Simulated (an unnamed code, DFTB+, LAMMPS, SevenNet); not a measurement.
**How well does each level of theory give the elastic constant C12 of fcc Rh?**

Reference value: 194 GPa (measured, temperature not stated, not corrected to a static lattice; as tabulated in Mehl and Papaconstantopoulos (1996), arXiv:mtrl-th/9602003).

```
level (code)                   value (GPa)  cell (Å³/atom)  difference (%)
-----------------------------  -----------  --------------  --------------
MEAM library.meam-Rh (LAMMPS)          192           13.72            -1.0
GFN1-xTB as cut by DFTB+               137           14.34             -29
SevenNet-0                             228           14.26           +17.5
LDA (unnamed code)                           225           13.22           +16.0
PBE (unnamed code)                           179           14.04            -7.7
r²SCAN (unnamed code)                        199           13.72            +2.6
HSE06 (unnamed code)                         201           13.49            +3.6
```

The reference's temperature isn't stated, so close values are not ranked against it. Off by more than 25 %, or 35 % on the side where a correction would as a rule narrow the miss (bounds picked here): GFN1-xTB as cut by DFTB+ (-29 %).

The reference isn't brought to a static lattice, while the calculations are for one, so the differences are not the levels' errors alone. The crystal itself was run without spin with LDA, PBE, r²SCAN, HSE06; a magnetic state was not tried in these runs. GFN1-xTB as cut by DFTB+: the method was fitted mainly to molecules. GFN1-xTB as cut by DFTB+: codes differ in how they cut the long-range tail of xTB's charge interaction in a crystal, so the value belongs to this code. HSE06: hybrids on metals are sensitive to the k mesh. HSE06: the run warned that the count of filled bands differs between k points. Each level is taken at its own relaxed cell. Cutoffs and k meshes differ between the levels. The unnamed code's density-functional and Hartree–Fock values are scalar-relativistic unless marked +SOC, with PAW data made under PBE.

Empirical potentials (MEAM library.meam-Rh) are fitted to chosen data: where that held the value shown, agreement is built in, and what lay outside the fit can be far off. Machine-learned potentials (SevenNet-0) are trained on DFT data: a solid inside that data is no test of them.

Differences are worked out from the printed values.

The unnamed code is a program for electronic structure.
